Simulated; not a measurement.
TiS2 (CdI2 type, P-3m1), DFT-r²SCAN with PAW potentials, all energies at zero smearing, with the estimated change up to a 700 eV cutoff added, with one set of potentials and settings (totals compare only within such a set). Cell of 3 atoms (1 Ti, 2 S): -4320.510 eV.

| element | reference phase | E (eV/atom) |
|---|---|---|
| Ti | P6/mmm, 3 atoms in the cell | -2504.3941 |
| S | P2/c, 32 atoms in the cell | -905.8150 |

Formation energy per atom, worked out: (-4320.510 − 1×(-2504.3941) − 2×(-905.8150))/3 = -1.495 eV/atom (-144 kJ per mol of atoms), at 0 K, without zero-point energy or fitted corrections.

Measured, for comparison: ΔH_f (eV/atom) -1.41 [room temperature; 298 K; as given in Yubo Zhang, Daniil A. Kitchaev, Julia Yang et al., npj Computational Materials (2018), doi:10.1038/s41524-018-0065-z] against -1.50. The calculation is for a static lattice.

The cell was relaxed with r²SCAN under the symmetry of its start. The run is not spin-polarised. A crystal of weakly bound layers computed without a dispersion correction: the cell and the soft elastic constants depend strongly on that. The references are the lowest solids computed at this level, not always the standard phases.

Potentials: the earlier of the program's two PAW sets. The files were generated under PBE; for other functionals the program regenerates the frozen cores, and for LDA and PBEsol the local potential too.
